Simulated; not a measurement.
**BHO (singlet): one geometry, many settings at distance B1–O2 = 1.272 Å**

Aim: run BHO (singlet) at one geometry under a spread of methods and options, and see what each costs and gives.

Method: the settings change from run to run; program: unnamed code, Gaussian basis.

24 further runs of the same task are left out: 8 for a known fault of the program, 12 that didn't finish, 4 set aside as unsound or not needed.

### 1 What is computed

The geometry derives from a PBE0/def2-TZVP stationary point (not a proven minimum). One bond is set to the value named and the two fragments are kept rigid.

3 atoms, charge 0, spin multiplicity 1.

Atoms are counted from 1 here; the program's logs count them from 0.

Bond lengths: B1–O2 1.272 Å, O2–H3 0.952 Å. Angles: B1–O2–H3 180.0°.

### 2 BCCD(T) on RHF/cc-pVDZ

in.yaml

```yaml
crystal:
  periodic: [false, false, false]
  atoms:
    - {symbol: B, position_ang: [0.000000, 0.000000, 1.165459]}
    - {symbol: O, position_ang: [0.000000, 0.000000, -0.106612]}
    - {symbol: H, position_ang: [0.000000, 0.000000, -1.058847]}
basis:
  gaussian: {orbitals: cc-pVDZ}
magnetization: {spin_polarized: false}
correlation: {method: bccd_t, electrons: outside_noble_gas, diis_vectors: 1}
output: {forces: true}
```

Run with:

```console
> dft run in.yaml --threads 1 --pin off --events-out ev --progress --plain --max-ram 2393MiB
```

Standard output, shortened:

```text
Functional definition: HF
  name "HF"
  cite "Fock, Z. Phys. 61, 126 (1930) doi:10.1007/BF01340294"
  parent pbe
[...]
304 factors; integrals over basis functions are off by at most 1.3e-3 eV
[...]
mean field -2723.86582439 eV, -100.1002227437 hartree, gradient 2.5e-6 eV, S^2 0.000000; 0 other end points of the search recorded, 0 dependent functions left out
2 core orbitals not correlated: weight in the atoms' cores, before any rotation towards them, 1.000 or more for the frozen orbitals, at most 0.000 for the correlated occupied ones
reference -2723.86582439 eV, -100.1002227437 hartree; 5, 5 occupied and 26, 26 virtual orbitals, 304 factors
second order -6.80925566 eV of doubles, -0.00000000 eV of singles
cycle   1  -6.99680943 eV  change   -1.9e-1 eV  update   8.0e-2
[...]
cycle  16  -7.28810784 eV  change   -5.3e-6 eV  update   7.7e-6
perturbative correction -0.22050074 eV, -0.0081032528 hartree
[...]
Total energy: -2731.37443298 eV, -100.3761590198 hartree
Atom 0 at     0.000000     0.000000     1.165459 Å, force     0.000000    -0.000000     1.355839 eV/Å
Atom 1 at     0.000000     0.000000    -0.106612 Å, force    -0.000000     0.000000    -1.126697 eV/Å
Atom 2 at     0.000000     0.000000    -1.058847 Å, force     0.000000    -0.000000    -0.229142 eV/Å
Dipole moment:    -0.000000     0.000000    -0.822967 e Å
```

Wall time 0.67 s (1 thread of Arm Neoverse V1, shared host).

From the report: correlation -7.5086 eV; largest double amplitude 0.10.

### 3 BCCD on UHF/6-31G

in.yaml

```yaml
crystal:
  periodic: [false, false, false]
  atoms:
    - {symbol: B, position_ang: [0.000000, 0.000000, 1.165459]}
    - {symbol: O, position_ang: [0.000000, 0.000000, -0.106612]}
    - {symbol: H, position_ang: [0.000000, 0.000000, -1.058847]}
basis:
  gaussian: {orbitals: 6-31G, fitting: {mean_field: def2-universal-jkfit}}
magnetization: {spin_polarized: true, initial_magnetization: 0}
correlation: {method: bccd, electrons: valence}
output: {forces: true}
```

Launched as before.

Standard output, shortened:

```text
Functional definition: HF
  name "HF"
  cite "Fock, Z. Phys. 61, 126 (1930) doi:10.1007/BF01340294"
  parent pbe
[...]
170 factors; integrals over basis functions are off by at most 1.8e-2 eV
[...]
mean field -2722.60489063 eV, -100.0538842829 hartree, gradient 1.5e-6 eV, S^2 0.000000; 2 other end points of the search recorded, 0 dependent functions left out
2 core orbitals not correlated: weight in the atoms' cores, before any rotation towards them, 1.000 or more for the frozen orbitals, at most 0.000 for the correlated occupied ones
reference -2722.60489063 eV, -100.0538842829 hartree; 5, 5 occupied and 13, 13 virtual orbitals, 170 factors
second order -4.42866969 eV of doubles, -0.00000000 eV of singles
cycle   1  -4.51090182 eV  change   -8.2e-2 eV  update   8.4e-2
[...]
cycle  12  -4.80825938 eV  change    3.0e-7 eV  update   2.4e-7
[...]
Total energy: -2727.41315001 eV, -100.2305845560 hartree
Atom 0 at     0.000000     0.000000     1.165459 Å, force    -0.000000    -0.000000     2.519446 eV/Å
Atom 1 at     0.000000     0.000000    -0.106612 Å, force     0.000000     0.000000    -2.206222 eV/Å
Atom 2 at     0.000000     0.000000    -1.058847 Å, force    -0.000000    -0.000000    -0.313224 eV/Å
Dipole moment:    -0.000000    -0.000000    -0.746380 e Å
```

Run time: 0.45 s. Hardware: 1 thread of Arm Neoverse V1, shared host.

From the report: ⟨S²⟩ of the determinant 0.000 (pure singlet: 0.00); correlation -4.8083 eV; largest double amplitude 0.12.

### 4 CCSDT(Q)/B on UHF/6-31G

in.yaml: that of step 3 with these lines changed.

```diff
@@ -7,5 +7,5 @@
 basis:
-  gaussian: {orbitals: 6-31G, fitting: {mean_field: def2-universal-jkfit}}
+  gaussian: {orbitals: 6-31G}
 magnetization: {spin_polarized: true, initial_magnetization: 0}
-correlation: {method: bccd, electrons: valence}
+correlation: {method: ccsdt_q_b, electrons: valence}
 output: {forces: true}
```

Launched as before.

Standard output, shortened:

```text
Functional definition: HF
  name "HF"
  cite "Fock, Z. Phys. 61, 126 (1930) doi:10.1007/BF01340294"
  parent pbe
[...]
386 factors; integrals over basis functions are off by at most 1.1e-7 eV
[...]
mean field -2722.60550361 eV, -100.0539068092 hartree, gradient 1.7e-6 eV, S^2 0.000000; 2 other end points of the search recorded, 0 dependent functions left out
2 core orbitals not correlated: weight in the atoms' cores, before any rotation towards them, 1.000 or more for the frozen orbitals, at most 0.000 for the correlated occupied ones
reference -2722.60550361 eV, -100.0539068092 hartree; 5, 5 occupied and 13, 13 virtual orbitals, 386 factors
second order -4.42880266 eV of doubles, -0.00000000 eV of singles
cycle   1  -4.51236153 eV  change   -8.4e-2 eV  update   8.9e-2
[...]
cycle  13  -4.95611726 eV  change    7.7e-7 eV  update   3.8e-7
perturbative correction -0.01506652 eV, -0.0005536843 hartree
[...]
Total energy: -2727.57668738 eV, -100.2365944434 hartree
Atom 0 at     0.000000     0.000000     1.165459 Å, force     0.000000     0.000000     2.693662 eV/Å
Atom 1 at     0.000000     0.000000    -0.106612 Å, force    -0.000000     0.000000    -2.254047 eV/Å
Atom 2 at     0.000000     0.000000    -1.058847 Å, force     0.000000    -0.000000    -0.439615 eV/Å
Dipole moment:     0.000000     0.000000    -0.758367 e Å
```

It took 14 s on 1 thread of Arm Neoverse V1, shared host.

From the report: ⟨S²⟩ of the determinant 0.000 (pure singlet: 0.00); correlation -4.9712 eV; T1 0.018; largest double amplitude 0.13.

### 5 The runs in one table

Where basis and cores are those of an earlier FCI/6-31G run (-2727.5776 eV), and the state is the same kind, the miss against it is given.

```tsv
level	correlated	functions	energy (eV)	from FCI (meV)	time
BCCD(T) on RHF/cc-pVDZ	outside noble gas	33	-2731.3744		0.67 s
BCCD on UHF/6-31G	valence	20	-2727.4132	164.4	0.45 s
CCSDT(Q)/B on UHF/6-31G	valence	20	-2727.5767	0.9	14 s
```

### 6 Results

```
quantity                          value
    runs                              3
quickest      BCCD on UHF/6-31G, 0.45 s
 slowest  CCSDT(Q)/B on UHF/6-31G, 14 s
```

**Reading.** Total energies in different bases, with other cores or another treatment of relativity can't be set against each other. CCSDT(Q)/B on UHF/6-31G took 30 times as long as BCCD on UHF/6-31G; the jobs differ in more than the method. Among the correlated runs with a miss given, it spans +1 to +164 meV.
